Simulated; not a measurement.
Te2Pt in space group P-3m1 (No. 164; Te on 2d, Pt on 1a) is relaxed with DFT-PBE+D3(BJ) with PAW potentials. What lattice parameters of the conventional cell result?

a = 4.053 Å, c = 5.090 Å.

Give the free coordinates with the occupied sites.

In one choice of origin and axes:

| atom | site | symmetry | x | y | z |
|---|---|---|---|---|---|
| Te | 2d | 3m. | 0.3333 | 0.6667 | 0.2671 |
| Pt | 1a | -3m. | 0.0000 | 0.0000 | 0.0000 |

Is it a metal or does it have a gap at this level?

No gap at this level.

Measured, for comparison: a (Å) 4.026 [temperature not stated; as given in arXiv:2312.15371] against 4.053; c (Å) 5.221 [temperature not stated; as given in arXiv:2312.15371] against 5.090. The calculation is for a static lattice.

The PBE+D3(BJ) relaxation kept the symmetry of its start. The run is not spin-polarised. Scalar-relativistic: spin–orbit coupling is off unless named, which matters more the heavier the elements.

Potentials: the later of the program's two PAW sets.
